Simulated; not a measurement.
# C₂H (doublet): correlated methods under varied settings

Aim: run C₂H (doublet) at one geometry under a spread of methods and options, and see what each costs and gives.

Program: an electronic-structure code, Gaussian basis. Level of theory: the settings change from run to run. These are calculated values, not measurements.

9 further runs of the same task are left out: 3 that didn't finish, 6 set aside as unsound or not needed. Runs told in other sessions of the task aren't counted.

## (1) What is computed

The geometry is a PBE0/def2-TZVP stationary point (not a proven minimum).

3 atoms, charge 0, spin multiplicity 2.

Atoms are counted from 1 here; the program's logs count them from 0.

Bond lengths: C1–C2 1.200 Å, C1–H3 1.066 Å. Angles: C2–C1–H3 180.0°.

## (2) CCSD on UHF/6-31G

Input file in.yaml:

```yaml
crystal:
  periodic: [false, false, false]
  atoms:
    - {symbol: C, position_ang: [0.000000, 0.000000, 0.044733]}
    - {symbol: C, position_ang: [0.000000, 0.000000, -1.155483]}
    - {symbol: H, position_ang: [0.000000, 0.000000, 1.110750]}
basis:
  gaussian: {orbitals: 6-31G}
magnetization: {spin_polarized: true, initial_magnetization: 1}
correlation: {method: ccsd, electrons: outside_noble_gas}
output: {forces: true}
```

The run is started by

```bash
> dft run in.yaml --threads 1 --pin off --events-out ev --progress --plain --max-ram 2393MiB
```

Standard output:

```text
Functional definition: HF
  name "HF"
  cite "Fock, Z. Phys. 61, 126 (1930) doi:10.1007/BF01340294"
  parent pbe
  exchange = exact_x
  correlation = 0
286 factors; integrals over basis functions are off by at most 2.5e-4 eV
mean field evaluation 1: about -2069.6629 eV, gradient 1.1e1 eV
mean field evaluation 2: about -2069.6736 eV, gradient 1.1e1 eV
mean field evaluation 4: about -2070.9999 eV, gradient 3.3e0 eV
mean field evaluation 8: about -2071.5034 eV, gradient 5.3e-1 eV
mean field evaluation 16: about -2069.6629 eV, gradient 1.1e1 eV
mean field evaluation 32: about -2070.5703 eV, gradient 1.5e-4 eV
mean field evaluation 64: about -2070.4993 eV, gradient 1.3e0 eV
mean field evaluation 96: about -2060.3532 eV, gradient 1.7e1 eV
mean field evaluation 128: about -2070.5319 eV, gradient 6.6e-1 eV
mean field evaluation 160: about -2070.5703 eV, gradient 1.1e-2 eV
mean field evaluation 192: about -2071.5183 eV, gradient 2.3e-1 eV
mean field -2071.51967119 eV, -76.1269437898 hartree, gradient 1.2e-6 eV, S^2 1.203561; 7 other end points of the search recorded, 0 dependent functions left out
determinant -2071.51967119 eV, -76.1269437898 hartree, with singles and doubles -2076.04195250 eV, -76.2931345625 hartree
determinant -2070.57029747 eV, -76.0920549490 hartree, with singles and doubles -2074.68765034 eV, -76.2433648764 hartree
2 core orbitals not correlated: weight in the atoms' cores, before any rotation towards them, 1.000 or more for the frozen orbitals, at most 0.000 for the correlated occupied ones
reference -2071.51967119 eV, -76.1269437898 hartree; 5, 4 occupied and 13, 14 virtual orbitals, 286 factors
second order -3.49342344 eV of doubles, -0.00000000 eV of singles
cycle   1  -4.52311963 eV  change   -8.4e-4 eV  update   3.6e-3
cycle   2  -4.52779524 eV  change   -4.7e-3 eV  update   2.8e-3
cycle   3  -4.52982128 eV  change   -2.0e-3 eV  update   1.0e-3
cycle   4  -4.53201693 eV  change   -2.2e-3 eV  update   5.2e-4
cycle   5  -4.53437559 eV  change   -2.4e-3 eV  update   2.4e-4
cycle   6  -4.53505333 eV  change   -6.8e-4 eV  update   8.7e-5
cycle   7  -4.53506335 eV  change   -1.0e-5 eV  update   2.8e-5
cycle   8  -4.53504051 eV  change    2.3e-5 eV  update   5.2e-6
cycle   9  -4.53503841 eV  change    2.1e-6 eV  update   1.5e-6
the calculation of the forces begins
Total energy: -2076.05470960 eV, -76.2936033772 hartree
Atom 0 at     0.000000     0.000000     0.044733 Å, force    -0.000000     0.000000     3.386180 eV/Å
Atom 1 at     0.000000     0.000000    -1.155483 Å, force    -0.000000     0.000000    -3.618731 eV/Å
Atom 2 at     0.000000     0.000000     1.110750 Å, force    -0.000000    -0.000000     0.232551 eV/Å
Dipole moment:    -0.000000    -0.000000     0.142601 e Å
```

It took 0.69 s on 1 thread of Intel Xeon at 2.60GHz, shared host.

From the report: ⟨S²⟩ of the determinant 1.204 (pure doublet: 0.75); correlation -4.5350 eV; T1 0.068; largest double amplitude 0.12.

## (3) CCSD on UHF/6-31G

Changes to in.yaml since step 2:

```diff
@@ -9,3 +9,3 @@
 magnetization: {spin_polarized: true, initial_magnetization: 1}
-correlation: {method: ccsd, electrons: outside_noble_gas}
-output: {forces: true}
+correlation: {method: ccsd, electrons: valence}
+scf: {lower_state_search: off}
```

Launched as before.

Standard output:

```text
Functional definition: HF
  name "HF"
  cite "Fock, Z. Phys. 61, 126 (1930) doi:10.1007/BF01340294"
  parent pbe
  exchange = exact_x
  correlation = 0
these checks for a lower state are left out or cut short: stability, starts, cluster_reference, orbital_swaps, neighbouring_geometries, increment
286 factors; integrals over basis functions are off by at most 2.5e-4 eV
mean field evaluation 1: about -2069.6629 eV, gradient 1.1e1 eV
mean field evaluation 2: about -2069.6736 eV, gradient 1.1e1 eV
mean field evaluation 4: about -2070.9999 eV, gradient 3.3e0 eV
mean field evaluation 8: about -2071.5034 eV, gradient 5.3e-1 eV
mean field evaluation 16: about -2071.5197 eV, gradient 1.2e-6 eV
mean field -2071.51967119 eV, -76.1269437898 hartree, gradient 1.2e-6 eV, S^2 1.203561; 0 other end points of the search recorded, 0 dependent functions left out
2 core orbitals not correlated: weight in the atoms' cores, before any rotation towards them, 1.000 or more for the frozen orbitals, at most 0.000 for the correlated occupied ones
reference -2071.51967119 eV, -76.1269437898 hartree; 5, 4 occupied and 13, 14 virtual orbitals, 286 factors
second order -3.49342344 eV of doubles, -0.00000000 eV of singles
cycle   1  -3.77149205 eV  change   -2.8e-1 eV  update   9.2e-2
cycle   2  -4.20268340 eV  change   -4.3e-1 eV  update   5.8e-2
cycle   3  -4.48176192 eV  change   -2.8e-1 eV  update   3.5e-2
cycle   4  -4.50933144 eV  change   -2.8e-2 eV  update   1.3e-2
cycle   5  -4.52228142 eV  change   -1.3e-2 eV  update   6.0e-3
cycle   6  -4.52965146 eV  change   -7.4e-3 eV  update   3.6e-3
cycle   7  -4.53233200 eV  change   -2.7e-3 eV  update   1.4e-3
cycle   8  -4.53463797 eV  change   -2.3e-3 eV  update   4.6e-4
cycle   9  -4.53495621 eV  change   -3.2e-4 eV  update   1.5e-4
cycle  10  -4.53502054 eV  change   -6.4e-5 eV  update   3.7e-5
cycle  11  -4.53503531 eV  change   -1.5e-5 eV  update   1.1e-5
cycle  12  -4.53504177 eV  change   -6.5e-6 eV  update   4.0e-6
Total energy: -2076.05471295 eV, -76.2936035007 hartree
Checks for a lower state left out: stability, starts, cluster_reference, orbital_swaps, neighbouring_geometries, increment
```

Run time: 0.27 s. Hardware: 1 thread of Intel Xeon at 2.60GHz, shared host.

From the report: ⟨S²⟩ of the determinant 1.204 (pure doublet: 0.75); correlation -4.5350 eV; T1 0.068; largest double amplitude 0.12.

## (4) BCCD on UHF/6-31G

Changes to in.yaml since step 3:

```diff
@@ -9,3 +9,2 @@
 magnetization: {spin_polarized: true, initial_magnetization: 1}
-correlation: {method: ccsd, electrons: valence}
-scf: {lower_state_search: off}
+correlation: {method: bccd, electrons: valence}
```

The command is unchanged.

Standard output:

```text
Functional definition: HF
  name "HF"
  cite "Fock, Z. Phys. 61, 126 (1930) doi:10.1007/BF01340294"
  parent pbe
  exchange = exact_x
  correlation = 0
286 factors; integrals over basis functions are off by at most 2.5e-4 eV
mean field evaluation 1: about -2069.6629 eV, gradient 1.1e1 eV
mean field evaluation 2: about -2069.6736 eV, gradient 1.1e1 eV
mean field evaluation 4: about -2070.9999 eV, gradient 3.3e0 eV
mean field evaluation 8: about -2071.5034 eV, gradient 5.3e-1 eV
mean field evaluation 16: about -2069.6629 eV, gradient 1.1e1 eV
mean field evaluation 32: about -2070.5703 eV, gradient 1.5e-4 eV
mean field evaluation 64: about -2070.4993 eV, gradient 1.3e0 eV
mean field evaluation 96: about -2060.3532 eV, gradient 1.7e1 eV
mean field evaluation 128: about -2070.5319 eV, gradient 6.6e-1 eV
mean field evaluation 160: about -2070.5703 eV, gradient 1.1e-2 eV
mean field evaluation 192: about -2071.5183 eV, gradient 2.3e-1 eV
mean field -2071.51967119 eV, -76.1269437898 hartree, gradient 1.2e-6 eV, S^2 1.203561; 7 other end points of the search recorded, 0 dependent functions left out
determinant -2071.51967119 eV, -76.1269437898 hartree, with singles and doubles -2076.04195250 eV, -76.2931345625 hartree
determinant -2070.57029747 eV, -76.0920549490 hartree, with singles and doubles -2074.68765034 eV, -76.2433648764 hartree
2 core orbitals not correlated: weight in the atoms' cores, before any rotation towards them, 1.000 or more for the frozen orbitals, at most 0.000 for the correlated occupied ones
reference -2071.51967119 eV, -76.1269437898 hartree; 5, 4 occupied and 13, 14 virtual orbitals, 286 factors
second order -3.49342344 eV of doubles, -0.00000000 eV of singles
cycle   1  -4.51450037 eV  change    7.8e-3 eV  update   3.1e-2
cycle   2  -4.52822703 eV  change   -1.4e-2 eV  update   1.3e-2
cycle   3  -4.51604108 eV  change    1.2e-2 eV  update   9.6e-3
cycle   4  -4.51419712 eV  change    1.8e-3 eV  update   4.7e-3
cycle   5  -4.51615090 eV  change   -2.0e-3 eV  update   1.5e-3
cycle   6  -4.51832016 eV  change   -2.2e-3 eV  update   7.4e-4
cycle   7  -4.52048853 eV  change   -2.2e-3 eV  update   4.1e-4
cycle   8  -4.52102036 eV  change   -5.3e-4 eV  update   1.9e-4
cycle   9  -4.52123464 eV  change   -2.1e-4 eV  update   9.1e-5
cycle  10  -4.52133936 eV  change   -1.0e-4 eV  update   3.4e-5
cycle  11  -4.52132149 eV  change    1.8e-5 eV  update   9.5e-6
cycle  12  -4.52131628 eV  change    5.2e-6 eV  update   2.9e-6
Total energy: -2076.04098747 eV, -76.2930990984 hartree
```

Wall time 0.72 s (1 thread of Intel Xeon at 2.60GHz, shared host).

From the report: ⟨S²⟩ of the determinant 1.204 (pure doublet: 0.75); correlation -4.5213 eV; largest double amplitude 0.12.

## (5) NEVPT4(SD)(3,4)/def2-SVP

Input file in.yaml:

```yaml
crystal:
  periodic: [false, false, false]
  atoms:
    - {symbol: C, position_ang: [0.000000, 0.000000, 0.044733]}
    - {symbol: C, position_ang: [0.000000, 0.000000, -1.155483]}
    - {symbol: H, position_ang: [0.000000, 0.000000, 1.110750]}
basis:
  gaussian: {orbitals: def2-SVP}
magnetization: {spin_polarized: false, initial_magnetization: 1}
correlation: {method: fic_nevpt4_sd, electrons: valence, active_space: {window: {electrons: 3, orbitals: 4}, states: [{multiplicity: 2, weights: [0.5, 1]}, {multiplicity: 4, weights: [1]}]}}
```

The command is unchanged.

Standard output:

```text
Functional definition: HF
  name "HF"
  cite "Fock, Z. Phys. 61, 126 (1930) doi:10.1007/BF01340294"
  parent pbe
  exchange = exact_x
  correlation = 0
576 factors; integrals over basis functions are off by at most 1.3e-7 eV
mean field evaluation 1: about -2068.6155 eV, gradient 1.6e1 eV
mean field evaluation 2: about -2068.6253 eV, gradient 1.6e1 eV
mean field evaluation 4: about -2070.1049 eV, gradient 3.2e0 eV
mean field evaluation 8: about -2070.1557 eV, gradient 1.7e-4 eV
mean field evaluation 16: about -2069.8380 eV, gradient 1.1e-5 eV
mean field -2070.15571150 eV, -76.0768191956 hartree, gradient 1.1e-6 eV, S^2 0.750000; 6 other end points of the search recorded, 0 dependent functions left out
reference -2070.15571150 eV, -76.0768191956 hartree; 7, 6 occupied and 26, 27 virtual orbitals, 576 factors
state -2070.84592144 eV, -76.1021839431 hartree
state -2070.26058693 eV, -76.0806732967 hartree
state -2070.84592144 eV, -76.1021839431 hartree; corrected -2077.04784583 eV, -76.3301004607 hartree
state -2070.26058693 eV, -76.0806732967 hartree; corrected -2076.07849878 eV, -76.2944776136 hartree
state -2065.71275926 eV, -75.9135437123 hartree
state -2065.71275926 eV, -75.9135437123 hartree; corrected -2071.37334017 eV, -76.1215662239 hartree
Total energy: -2074.39030475 eV, -76.2324376272 hartree
```

Run time: 1.7 s. Hardware: 1 thread of Intel Xeon at 2.60GHz, shared host.

From the report: 12 determinants; active occupations (of the averaged states) 1.38, 1.18, 0.44, 0.01.

## (6) CASSCF(1,9)/6-31G

Input file in.yaml:

```yaml
crystal:
  periodic: [false, false, false]
  atoms:
    - {symbol: C, position_ang: [0.000000, 0.000000, 0.044733]}
    - {symbol: C, position_ang: [0.000000, 0.000000, -1.155483]}
    - {symbol: H, position_ang: [0.000000, 0.000000, 1.110750]}
basis:
  gaussian: {orbitals: 6-31G}
magnetization: {spin_polarized: false, initial_magnetization: 1}
correlation: {active_space: {window: {electrons: 1, orbitals: 9}}}
scf: {lower_state_search: full}
```

The command is unchanged.

Standard output:

```text
Functional definition: HF
  name "HF"
  cite "Fock, Z. Phys. 61, 126 (1930) doi:10.1007/BF01340294"
  parent pbe
  exchange = exact_x
  correlation = 0
286 factors; integrals over basis functions are off by at most 2.5e-4 eV
mean field evaluation 1: about -2069.6267 eV, gradient 1.4e1 eV
mean field evaluation 2: about -2069.6372 eV, gradient 1.4e1 eV
mean field evaluation 4: about -2070.9483 eV, gradient 3.1e0 eV
mean field evaluation 8: about -2070.9896 eV, gradient 3.7e-2 eV
mean field evaluation 16: about -2070.5365 eV, gradient 6.0e-2 eV
mean field evaluation 32: about -1978.7165 eV, gradient 1.0e2 eV
mean field evaluation 64: about -2070.5240 eV, gradient 2.7e-1 eV
mean field -2070.98964917 eV, -76.1074658398 hartree, gradient 2.0e-6 eV, S^2 0.750000; 11 other end points of the search recorded, 0 dependent functions left out
reference -2070.98964917 eV, -76.1074658398 hartree; 7, 6 occupied and 13, 14 virtual orbitals, 286 factors
state -2070.98964917 eV, -76.1074658398 hartree
Total energy: -2070.98964917 eV, -76.1074658398 hartree
```

Wall time 0.6 s (1 thread of Intel Xeon at 2.60GHz, shared host).

From the report: 9 determinants; active occupations 1.00, 0.00, 0.00, 0.00, 0.00, 0.00, 0.00, 0.00, 0.00. 

## (7) BCCD/6-31G

Input file in.yaml:

```yaml
crystal:
  periodic: [false, false, false]
  atoms:
    - {symbol: C, position_ang: [0.000000, 0.000000, 0.044733]}
    - {symbol: C, position_ang: [0.000000, 0.000000, -1.155483]}
    - {symbol: H, position_ang: [0.000000, 0.000000, 1.110750]}
basis:
  gaussian: {orbitals: 6-31G}
magnetization: {spin_polarized: true, initial_magnetization: 1}
hamiltonian: {xc: {name: PBE}}
correlation: {method: bccd, electrons: outside_noble_gas}
accuracy: high
```

Same command.

Standard output:

```text
Functional definition: PBE
  name "PBE"
  cite "Perdew, Burke & Ernzerhof, Phys. Rev. Lett. 77, 3865 (1996) doi:10.1103/PhysRevLett.77.3865"
  parent pbe
  parameter kappa = 0.804
  parameter beta = 0.06672455060314922
  exchange = pbe_x(kappa = kappa, mu = beta*pi^2/3)
  correlation = pbe_c(beta = beta)
456 factors; integrals over basis functions are off by at most 2.4e-9 eV
mean field evaluation 1: about -2078.2653 eV, gradient 2.3e1 eV
mean field evaluation 2: about -2078.2610 eV, gradient 2.4e1 eV
mean field evaluation 4: about -2078.3667 eV, gradient 2.3e1 eV
mean field evaluation 8: about -2081.2637 eV, gradient 1.1e-1 eV
mean field evaluation 16: about -2081.2639 eV, gradient 1.2e-5 eV
mean field evaluation 32: about -2080.3493 eV, gradient 1.5e0 eV
mean field evaluation 64: about -2081.2604 eV, gradient 1.9e-1 eV
mean field -2081.26385911 eV, -76.4850360910 hartree, gradient 3.6e-8 eV, S^2 0.772470; 7 other end points of the search recorded, 0 dependent functions left out
2 core orbitals not correlated: weight in the atoms' cores, before any rotation towards them, 1.000 or more for the frozen orbitals, at most 0.000 for the correlated occupied ones
reference -2070.92897671 eV, -76.1052361680 hartree; 5, 4 occupied and 13, 14 virtual orbitals, 456 factors
second order -4.64939166 eV of doubles, -0.19445956 eV of singles
cycle   1  -4.72047069 eV  change    1.2e-1 eV  update   7.2e-2
cycle   2  -4.90839301 eV  change   -1.9e-1 eV  update   3.2e-2
cycle   3  -5.03429008 eV  change   -1.3e-1 eV  update   2.0e-2
cycle   4  -5.05782071 eV  change   -2.4e-2 eV  update   8.9e-3
cycle   5  -5.06403170 eV  change   -6.2e-3 eV  update   4.9e-3
cycle   6  -5.06827974 eV  change   -4.2e-3 eV  update   2.9e-3
cycle   7  -5.07050057 eV  change   -2.2e-3 eV  update   1.3e-3
cycle   8  -5.07131953 eV  change   -8.2e-4 eV  update   7.0e-4
cycle   9  -5.07154106 eV  change   -2.2e-4 eV  update   3.6e-4
cycle  10  -5.07174229 eV  change   -2.0e-4 eV  update   1.1e-4
cycle  11  -5.07174968 eV  change   -7.4e-6 eV  update   2.3e-5
cycle  12  -5.07175878 eV  change   -9.1e-6 eV  update   7.0e-6
cycle  13  -5.07175473 eV  change    4.1e-6 eV  update   2.4e-6
cycle  14  -5.07175324 eV  change    1.5e-6 eV  update   9.3e-7
cycle  15  -5.07175251 eV  change    7.3e-7 eV  update   3.6e-7
cycle  16  -5.07175203 eV  change    4.9e-7 eV  update   1.9e-7
cycle  17  -5.07175191 eV  change    1.2e-7 eV  update   1.2e-7
cycle  18  -5.07175177 eV  change    1.4e-7 eV  update   8.7e-8
cycle  19  -5.07175166 eV  change    1.0e-7 eV  update   6.1e-8
cycle  20  -5.07175167 eV  change   -8.8e-9 eV  update   4.0e-8
cycle  21  -5.07175173 eV  change   -5.1e-8 eV  update   2.5e-8
cycle  22  -5.07175030 eV  change    1.4e-6 eV  update   2.0e-7
cycle  23  -5.07175009 eV  change    2.1e-7 eV  update   1.0e-7
cycle  24  -5.07174983 eV  change    2.6e-7 eV  update   4.6e-8
cycle  25  -5.07174978 eV  change    5.0e-8 eV  update   2.1e-8
cycle  26  -5.07174977 eV  change    7.4e-9 eV  update   9.5e-9
cycle  27  -5.07174977 eV  change    2.2e-9 eV  update   4.1e-9
cycle  28  -5.07174977 eV  change  -1.1e-10 eV  update   1.9e-9
cycle  29  -5.07174977 eV  change  -2.5e-11 eV  update  6.9e-10
Total energy: -2076.00072648 eV, -76.2916195343 hartree
```

Run time: 2.6 s. Hardware: 1 thread of Intel Xeon at 2.60GHz, shared host.

From the report: ⟨S²⟩ of the determinant 0.772 (pure doublet: 0.75); correlation -5.0717 eV; largest double amplitude 0.12.

## (8) HF (ROHF)/6-31G

Input file in.yaml:

```yaml
crystal:
  periodic: [false, false, false]
  atoms:
    - {symbol: C, position_ang: [0.000000, 0.000000, 0.044733]}
    - {symbol: C, position_ang: [0.000000, 0.000000, -1.155483]}
    - {symbol: H, position_ang: [0.000000, 0.000000, 1.110750]}
basis:
  gaussian: {orbitals: 6-31G}
magnetization: {spin_polarized: false, initial_magnetization: 1}
hamiltonian: {xc: hf}
output: {forces: true, orbitals: {seedname: orbitals}}
```

Launched as before.

Standard output:

```text
Functional definition: HF
  name "HF"
  cite "Fock, Z. Phys. 61, 126 (1930) doi:10.1007/BF01340294"
  parent pbe
  exchange = exact_x
  correlation = 0
286 factors; integrals over basis functions are off by at most 2.5e-4 eV
mean field evaluation 1: about -2069.6267 eV, gradient 1.4e1 eV
mean field evaluation 2: about -2069.6372 eV, gradient 1.4e1 eV
mean field evaluation 4: about -2070.9483 eV, gradient 3.1e0 eV
mean field evaluation 8: about -2070.9896 eV, gradient 3.7e-2 eV
mean field evaluation 16: about -2070.7417 eV, gradient 1.7e0 eV
mean field evaluation 32: about -2070.5365 eV, gradient 6.0e-2 eV
mean field -2070.98964917 eV, -76.1074658398 hartree, gradient 1.9e-5 eV, S^2 0.750000; 1 other end points of the search recorded, 0 dependent functions left out
the calculation of the forces begins
reference -2070.98964917 eV, -76.1074658398 hartree; 7, 6 occupied and 13, 14 virtual orbitals, 286 factors
Total energy: -2070.98964917 eV, -76.1074658398 hartree
Atom 0 at     0.000000     0.000000     0.044733 Å, force     0.000000    -0.000000    -0.054864 eV/Å
Atom 1 at     0.000000     0.000000    -1.155483 Å, force    -0.000000     0.000000     0.635398 eV/Å
Atom 2 at     0.000000     0.000000     1.110750 Å, force     0.000000    -0.000000    -0.580534 eV/Å
Dipole moment:    -0.000000    -0.000000     0.156659 e Å
```

It took 0.18 s on 1 thread of Intel Xeon at 2.60GHz, shared host.

(Part 1 of 2 ends here.)
